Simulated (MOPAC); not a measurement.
# RM1 run of C3H5Cl (2-chloropropene), part 2 of 2

MOPAC 23.2.5. Earlier steps stand in the parts before.

## 3. The doublet cation: a structure relaxation at RM1

The input, input.mop:

```
DOUBLET CHARGE=1 CYCLES=300 GNORM=0.05 DISP RM1 AUX(PRECISION=6) THREADS=1
C3H5Cl

C     -0.232225 +1     1.307082 +1    -0.483358 +1
C     -0.182464 +1    -0.010869 +1    -0.410174 +1
C      0.318249 +1    -0.856060 +1     0.687228 +1
Cl    -0.775168 +1    -0.949997 +1    -1.765283 +1
H     -0.622435 +1     1.844643 +1    -1.341938 +1
H      0.115225 +1     1.957125 +1     0.314017 +1
H     -0.469463 +1    -1.521502 +1     1.073653 +1
H      1.145638 +1    -1.501058 +1     0.352523 +1
H      0.690430 +1    -0.264628 +1     1.537532 +1
```

On the command line:

```
mopac input.mop
```

input.out:

```text
MOPAC v23.2.5
RM1 CALCULATION RESULTS

 *  RM1        - The RM1 Hamiltonian to be used
 *  DOUBLET    - SPIN STATE DEFINED AS A DOUBLET
 *
 *
 *
 *                 CHARGE ON SYSTEM = +1
 *
 *
 *
 *  THREADS=1  - MULTI-THREADING NOT USED
 *  CYCLES=    - DO A MAXIMUM OF 300 STEPS
 *  GNORM      - EXIT WHEN GRADIENT NORM DROPS BELOW 0.050
 *  AUX        - OUTPUT AUXILIARY INFORMATION
 *  DISP       - PRINT DISPERSION AND HYDROGEN BOND ENERGIES
DOUBLET CHARGE=1 CYCLES=300 GNORM=0.05 DISP RM1 AUX(PRECISION=6) THREADS=1
 C3H5Cl

   ATOM   CHEMICAL          X               Y               Z
  NUMBER   SYMBOL      (ANGSTROMS)     (ANGSTROMS)     (ANGSTROMS)

     1       C         -0.23222500  *   1.30708200  *  -0.48335800  *
     2       C         -0.18246400  *  -0.01086900  *  -0.41017400  *
     3       C          0.31824900  *  -0.85606000  *   0.68722800  *
     4      Cl         -0.77516800  *  -0.94999700  *  -1.76528300  *
     5       H         -0.62243500  *   1.84464300  *  -1.34193800  *
     6       H          0.11522500  *   1.95712500  *   0.31401700  *
     7       H         -0.46946300  *  -1.52150200  *   1.07365300  *
     8       H          1.14563800  *  -1.50105800  *   0.35252300  *
     9       H          0.69043000  *  -0.26462800  *   1.53753200  *

          CARTESIAN COORDINATES

    NO.       ATOM           X           Y           Z

     1         C         -0.2322      1.3071     -0.4834
     2         C         -0.1825     -0.0109     -0.4102
     3         C          0.3182     -0.8561      0.6872
     4        Cl         -0.7752     -0.9500     -1.7653
     5         H         -0.6224      1.8446     -1.3419
     6         H          0.1152      1.9571      0.3140
     7         H         -0.4695     -1.5215      1.0737
     8         H          1.1456     -1.5011      0.3525
     9         H          0.6904     -0.2646      1.5375

           Empirical Formula: C3 H5 Cl  =     9 atoms

      MOLECULAR POINT GROUP   :   Cs

 DOUBLET STATE CALCULATION

          UHF CALCULATION, NO. OF ALPHA ELECTRONS =   12
                           NO. OF BETA  ELECTRONS =   11

          Geometry optimization using EF

          DIAGONAL MATRIX USED AS START HESSIAN

 CYCLE:     1 TIME:   0.000 TIME LEFT:  2.00D  GRAD.:   189.097 HEAT:  217.8544
 CYCLE:     2 TIME:   0.008 TIME LEFT:  2.00D  GRAD.:    95.553 HEAT:  211.8884
 CYCLE:     3 TIME:   0.000 TIME LEFT:  2.00D  GRAD.:    56.040 HEAT:  210.3501
 CYCLE:     4 TIME:   0.008 TIME LEFT:  2.00D  GRAD.:    33.852 HEAT:  209.3887
 CYCLE:     5 TIME:   0.000 TIME LEFT:  2.00D  GRAD.:    12.541 HEAT:  209.0213
 CYCLE:     6 TIME:   0.008 TIME LEFT:  2.00D  GRAD.:     8.976 HEAT:  208.9225
 CYCLE:     7 TIME:   0.000 TIME LEFT:  2.00D  GRAD.:    13.956 HEAT:  208.9175
 CYCLE:     8 TIME:   0.000 TIME LEFT:  2.00D  GRAD.:     6.581 HEAT:  208.8357
 CYCLE:     9 TIME:   0.008 TIME LEFT:  2.00D  GRAD.:     7.077 HEAT:  208.8119
 CYCLE:    10 TIME:   0.000 TIME LEFT:  2.00D  GRAD.:     4.961 HEAT:  208.7804
 CYCLE:    11 TIME:   0.000 TIME LEFT:  2.00D  GRAD.:     2.890 HEAT:  208.7559
 CYCLE:    12 TIME:   0.000 TIME LEFT:  2.00D  GRAD.:     1.415 HEAT:  208.7464
 CYCLE:    13 TIME:   0.008 TIME LEFT:  2.00D  GRAD.:     1.120 HEAT:  208.7422
 CYCLE:    14 TIME:   0.000 TIME LEFT:  2.00D  GRAD.:     0.948 HEAT:  208.7395
 CYCLE:    15 TIME:   0.000 TIME LEFT:  2.00D  GRAD.:     0.744 HEAT:  208.7383
 CYCLE:    16 TIME:   0.000 TIME LEFT:  2.00D  GRAD.:     0.530 HEAT:  208.7376
 CYCLE:    17 TIME:   0.008 TIME LEFT:  2.00D  GRAD.:     0.389 HEAT:  208.7370
 CYCLE:    18 TIME:   0.000 TIME LEFT:  2.00D  GRAD.:     0.191 HEAT:  208.7367
 CYCLE:    19 TIME:   0.000 TIME LEFT:  2.00D  GRAD.:     0.108 HEAT:  208.7366
 CYCLE:    20 TIME:   0.000 TIME LEFT:  2.00D  GRAD.:     0.082 HEAT:  208.7366
 CYCLE:    21 TIME:   0.000 TIME LEFT:  2.00D  GRAD.:     0.058 HEAT:  208.7366
 CYCLE:    22 TIME:   0.008 TIME LEFT:  2.00D  GRAD.:     0.108 HEAT:  208.7366
 CYCLE:    23 TIME:   0.000 TIME LEFT:  2.00D  GRAD.:     0.051 HEAT:  208.7366
 CYCLE:    24 TIME:   0.000 TIME LEFT:  2.00D  GRAD.:     0.040 HEAT:  208.7366

     GRADIENT =  0.03962 IS LESS THAN CUTOFF =  0.05000

 -------------------------------------------------------------------------------
 DOUBLET CHARGE=1 CYCLES=300 GNORM=0.05 DISP RM1 AUX(PRECISION=6) THREADS=1
 C3H5Cl

     GEOMETRY OPTIMISED USING EIGENVECTOR FOLLOWING (EF).
     SCF FIELD WAS ACHIEVED

                              RM1 CALCULATION

          FINAL HEAT OF FORMATION =        208.73656 KCAL/MOL =     873.35376 KJ/MOL

          TOTAL ENERGY            =     -18946.75875 KCAL/MOL = ELECTRONIC ENERGY + CORE-CORE REPULSION
          ENERGY OF ATOMS         =      19155.49531 KCAL/MOL
                              SUM =        208.73656 KCAL/MOL
          DISPERSION ENERGY       =          0.00000 KCAL/MOL
                              SUM =        208.73656 KCAL/MOL = FINAL HEAT OF FORMATION

          TOTAL ENERGY            =       -821.60922 EV
          ELECTRONIC ENERGY       =      -2295.19941 EV
          CORE-CORE REPULSION     =       1473.59018 EV
          COSMO AREA              =        109.68 SQUARE ANGSTROMS
          COSMO VOLUME            =         95.71 CUBIC ANGSTROMS

          GRADIENT NORM           =          0.03962          =       0.01321 PER ATOM
          IONIZATION POTENTIAL    =         16.620547 EV
          ALPHA SOMO LUMO (EV)    =        -16.621 -6.872
          BETA  SOMO LUMO (EV)    =        -17.453 -8.514
          NO. OF ALPHA ELECTRONS  =         12
          NO. OF BETA  ELECTRONS  =         11
          MOLECULAR WEIGHT        =         76.5255         POINT GROUP:  Cs

          MOLECULAR DIMENSIONS (Angstroms)

            Atom       Atom       Distance
            H     8    H     5     4.20673
            H     6   Cl     4     3.46823
            H     5    H     7     1.70786

          SCF CALCULATIONS        =         30

          WALL-CLOCK TIME         =      0.070 SECONDS
          COMPUTATION TIME        =      0.069 SECONDS

   ATOM   CHEMICAL          X               Y               Z
  NUMBER   SYMBOL      (ANGSTROMS)     (ANGSTROMS)     (ANGSTROMS)

     1       C         -0.23800529  *   1.30908064  *  -0.49196375  *
     2       C         -0.20570191  *  -0.10427606  *  -0.46528192  *
     3       C          0.31637953  *  -0.84325636  *   0.68218535  *
     4      Cl         -0.76295539  *  -0.90674572  *  -1.74067228  *
     5       H         -0.62443977  *   1.86653258  *  -1.34957109  *
     6       H          0.12088439  *   1.91797789  *   0.34166908  *
     7       H         -0.44228234  *  -1.52400743  *   1.12414496  *
     8       H          1.15175035  *  -1.52017083  *   0.40312319  *
     9       H          0.68767780  *  -0.21091955  *   1.50781044  *

                             CARTESIAN COORDINATES

   1    C       -0.238005288     1.309080638    -0.491963750
   2    C       -0.205701912    -0.104276055    -0.465281920
   3    C        0.316379528    -0.843256357     0.682185347
   4   Cl       -0.762955389    -0.906745725    -1.740672282
   5    H       -0.624439774     1.866532576    -1.349571088
   6    H        0.120884389     1.917977893     0.341669079
   7    H       -0.442282342    -1.524007434     1.124144957
   8    H        1.151750345    -1.520170828     0.403123189
   9    H        0.687677796    -0.210919549     1.507810440

           Empirical Formula: C3 H5 Cl  =     9 atoms

      MOLECULAR POINT GROUP   :   Cs

          ALPHA EIGENVALUES
 -48.92469 -40.09430 -33.55703 -27.97541 -23.06594 -21.93048 -21.21466 -19.48360
 -18.56501 -18.51006 -17.70875 -16.62055  -6.87204  -5.95699  -2.82880  -2.34382
  -1.57328  -1.50336  -1.16207  -0.98483  -0.11203

           BETA EIGENVALUES
 -48.60545 -39.69515 -33.16463 -27.75207 -22.87153 -21.76942 -20.38340 -19.34302
 -18.48868 -17.79564 -17.45305  -8.51360  -5.67611  -5.25649  -2.60811  -2.24516
  -1.40131  -1.28452  -1.11284  -0.96743  -0.09652

              NET ATOMIC CHARGES AND DIPOLE CONTRIBUTIONS

  ATOM NO.   TYPE          CHARGE      No. of ELECS.   s-Pop       p-Pop
    1          C           0.054900        3.9451     1.25110     2.69400
    2          C           0.146538        3.8535     1.21971     2.63375
    3          C          -0.286011        4.2860     1.16094     3.12507
    4         Cl           0.239142        6.7609     1.98977     4.77108
    5          H           0.169621        0.8304     0.83038
    6          H           0.170110        0.8299     0.82989
    7          H           0.178144        0.8219     0.82186
    8          H           0.177713        0.8223     0.82229
    9          H           0.149843        0.8502     0.85016
 DIPOLE           X         Y         Z       TOTAL
 POINT-CHG.     0.908     2.435     2.130     3.360
 HYBRID        -0.084    -0.060    -0.188     0.214
 SUM            0.825     2.375     1.941     3.176

          ATOMIC ORBITAL ELECTRON POPULATIONS

     Atom    s        px        py        pz
    1  C   1.25110   0.72913   0.92658   1.03828
    2  C   1.21971   0.75324   0.96596   0.91456
    3  C   1.16094   1.08642   1.06778   0.97087
    4 Cl   1.98977   1.65795   1.76062   1.35251
    5  H   0.83038
    6  H   0.82989
    7  H   0.82186
    8  H   0.82229
    9  H   0.85016

                    (SZ)    =    0.500000
                    (S**2)  =    0.760182

          ATOMIC ORBITAL SPIN POPULATIONS

    Atom   Total    s     px     py     pz
         Atomic
    1  C  0.6888  0.025  0.517  0.020  0.127
    2  C  0.1464 -0.000  0.138 -0.015  0.023
    3  C -0.0041 -0.002  0.006 -0.005 -0.003
    4 Cl  0.1964  0.000  0.154  0.002  0.040
    5  H -0.0309 -0.031
    6  H -0.0314 -0.031
    7  H  0.0182  0.018
    8  H  0.0175  0.017
    9  H -0.0009 -0.001

 *                    *
 * JOB ENDED NORMALLY *
 *                    *

 TOTAL JOB TIME:             0.07 SECONDS

 == MOPAC DONE ==
```

Wall time 0.1 s (1 thread of Arm Neoverse N1, shared host).

The path in brief:

```
step  energy from the first frame kept (eV)  largest force (eV/Å)
   0                                 0.0000                6.5794
   1                                -0.2587                2.7297
   2                                -0.3254                1.7970
   3                                -0.3671                0.8445
   4                                -0.3830                0.2686
   5                                -0.3873                0.2114
   6                                -0.3875                0.3292
   7                                -0.3911                0.1631
   8                                -0.3921                0.1628
   9                                -0.3935                0.1155
  10                                -0.3946                0.0820
  11                                -0.3950                0.0320
  12                                -0.3951                0.0238
  13                                -0.3953                0.0195
  14                                -0.3953                0.0153
  15                                -0.3953                0.0113
  16                                -0.3954                0.0073
  17                                -0.3954                0.0041
  18                                -0.3954                0.0024
  19                                -0.3954                0.0018
  20                                -0.3954                0.0016
  21                                -0.3954                0.0019
  22                                -0.3954                0.0012
  23                                -0.3954                0.0010
```

After the run. Bond lengths: C1–C2 1.414 Å, C2–C3 1.461 Å, C2–Cl4 1.607 Å, C1–H5 1.093 Å, C1–H6 1.093 Å, C3–H7 1.111 Å, C3–H8 1.111 Å, C3–H9 1.104 Å. Some angles: C1–C2–C3 121.9°, C1–C2–Cl4 118.4°, C3–C2–Cl4 119.6°, C2–C1–H5 122.2°, C2–C1–H6 122.3°, C2–C3–H7 112.2°, C2–C3–H8 112.3°, C2–C3–H9 114.7°, H5–C1–H6 115.5°, H7–C3–H8 103.9°.

## 4. Results

What follows sums up all 2 parts.

At RM1:

```
                                                               quantity           value
                                    run 1, RM1: total energy at the end    -30.53300 Eh
                                              run 1, RM1: dipole moment          1.88 D
                                                run 1, RM1: HOMO energy        -9.97 eV
                                                run 1, RM1: LUMO energy         0.83 eV
                                              run 1, RM1: HOMO–LUMO gap        10.80 eV
                                          run 1, RM1: heat of formation   -4.3 kcal/mol
                                doublet cation: total energy at the end    -30.19358 Eh
                             doublet cation: HOMO energy (over α and β)       -16.62 eV
                             doublet cation: LUMO energy (over α and β)        -8.51 eV
                                      doublet cation: heat of formation  208.7 kcal/mol
                                                   doublet cation: ⟨S²⟩           0.760
adiabatic ionisation energy (to the doublet cation, no zero-point term)        9.236 eV
```

**Reading.** The adiabatic ionisation energy (to the doublet cation, no zero-point term) is 9.24 eV (891 kJ/mol). The optimisation (run 1, RM1) took 48 steps and changed the energy by -0.049 eV. The measured heat of formation at 298 K is -5.0 kcal/mol (CRC Handbook of Chemistry and Physics); the method is off by +0.8 kcal/mol. The optimisation (doublet cation) took 23 steps and changed the energy by -0.395 eV.
